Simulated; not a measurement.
**AlSiHS+ (doublet): inputs that go wrong**

2 inputs are run for AlSiHS+ (doublet) as typed; the log has to tell whether the result can be used and what must change.

Computed with an electronic-structure code, Gaussian basis. Level: the settings change from run to run.

20 further runs of the same task are left out: 7 that didn't finish, 13 set aside as unsound or not needed. Runs told in other sessions of the task aren't counted.

## Step 1: What is computed

The geometry is a PBE0/def2-TZVP stationary point (not a proven minimum) of the parent state, kept for this charge and spin.

4 atoms, charge 1, spin multiplicity 2.

Atoms are counted from 1 here; the program's logs count them from 0.

Bond lengths: S1–Al2 2.199 Å, S1–H4 1.347 Å, Al2–Si3 2.346 Å. Angles: Al2–S1–H4 91.0°, S1–Al2–Si3 178.7°.

## Step 2: Input 1

File in.yaml:

```yaml
crystal:
  periodic: [false, false, false]
  atoms:
    - {symbol: S, position_ang: [-0.000005, -0.373242, 1.669500]}
    - {symbol: Al, position_ang: [0.000013, -0.307465, -0.528629]}
    - {symbol: Si, position_ang: [-0.000005, -0.291203, -2.875005]}
    - {symbol: H, position_ang: [-0.000003, 0.971910, 1.734134]}
basis:
  gaussian: {orbitals: cc-pVDZ}
total_charge: 1
magnetization: {spin_polarized: false, initial_magnetization: 1}
correlation: {method: sc_nevpt2, electrons: outside_noble_gas, active_space: {window: {electrons: 3, orbitals: 3}, states: [{multiplicity: 2, weights: [1, 1]}], root: 2}}
accuracy: high
```

The run is started by

```bash
$ dft run in.yaml --threads 1 --pin off --events-out ev --progress --plain --max-ram 2393MiB
```

Standard output:

```text
Error: the active space averages no state 2, counted from zero
```

Wall time 0.03 s (1 thread of Arm Neoverse V1, shared host).

**Diagnosis.** The run was refused. The root asked for lies beyond the states averaged. Cure: average more states or name a lower root.

## Step 3: Input 2

File in.yaml:

```yaml
crystal:
  periodic: [false, false, false]
  atoms:
    - {symbol: S, position_ang: [-0.000005, -0.373242, 1.669500]}
    - {symbol: Al, position_ang: [0.000013, -0.307465, -0.528629]}
    - {symbol: Si, position_ang: [-0.000005, -0.291203, -2.875005]}
    - {symbol: H, position_ang: [-0.000003, 0.971910, 1.734134]}
basis:
  gaussian: {orbitals: STO-3G}
total_charge: 1
magnetization: {spin_polarized: false, initial_magnetization: 1}
correlation: {method: ccsd_t, frozen_orbitals: {S: 20}}
accuracy: high
```

Same command.

Standard output:

```text
Functional definition: HF
  name "HF"
  cite "Fock, Z. Phys. 61, 126 (1930) doi:10.1007/BF01340294"
  parent pbe
  exchange = exact_x
  correlation = 0
Error: "frozen_orbitals" has no count for Al
```

Run time: 0.03 s. Hardware: 1 thread of Arm Neoverse V1, shared host.

Diagnosis: The run was refused. The frozen-orbital counts are incomplete or too large. Cure: leave frozen_orbitals out, or give each element a count that its core has.

## Step 4: Summary

```
input                   level    ended                                                  cause    time
    1     NEVPT2(3,3)/cc-pVDZ  refused     the root asked for lies beyond the states averaged  0.03 s
    2  CCSD(T) on ROHF/STO-3G  refused  the frozen-orbital counts are incomplete or too large  0.03 s
```

2 refused.
